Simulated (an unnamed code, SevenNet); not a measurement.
## Ladder of methods for the lattice parameter a of cubic ReO₃

Reference value: 3.750 Å (measured, 12 K, zero-point motion not removed; as tabulated in Božin et al. (2012), arXiv:1206.7116).

| level (code) | value (Å) | difference (%) |
|---|---|---|
| SevenNet-l3i5 | 3.793 | +1.15 |
| LDA (unnamed code) | 3.723 | -0.72 |
| PBE (unnamed code) | 3.775 | +0.67 |
| PBE+SOC (unnamed code) | 3.775 | +0.67 |
| PBE-D4 (unnamed code) | 3.761 | +0.29 |
| r²SCAN (unnamed code) | 3.746 | -0.11 |
| B3LYP (VWN-RPA form) (unnamed code) | 3.758 | +0.21 |
| r²SCAN0 (unnamed code) | 3.712 | -1.01 |
| Hartree–Fock (unnamed code) | 3.687 | -1.68 |

Once the reference is moved by up to 0.33 % (a margin picked here for doubts on the reference and the settings, and for temperature and zero-point motion) and values within 0.10 % count as equal, the nearest can be r²SCAN (-0.11 %), B3LYP (VWN-RPA form) (+0.21 %) or PBE-D4 (+0.29 %). By the same margin the farthest can be Hartree–Fock (-1.68 %) or SevenNet-l3i5 (+1.15 %).

The reference isn't brought to a static lattice, while the calculations are for one, so the differences are not the levels' errors alone. A static lattice is as a rule a little smaller than the measured one. The crystal itself was run without spin with LDA, PBE, PBE-D4, r²SCAN, B3LYP (VWN-RPA form), r²SCAN0, Hartree–Fock; a magnetic state was not tried in these runs. Density-functional levels without +SOC have no spin–orbit coupling. B3LYP (VWN-RPA form), r²SCAN0, Hartree–Fock: the run has no spin polarisation, so it can have missed a magnetic state. Cutoffs and k meshes differ between the levels. The unnamed code's density-functional and Hartree–Fock values are scalar-relativistic unless marked +SOC, with PAW data made under PBE.

Machine-learned potentials (SevenNet-l3i5) are trained on DFT data: a solid inside that data is no test of them.

Differences are worked out from the printed values.

The unnamed code is a first-principles code.
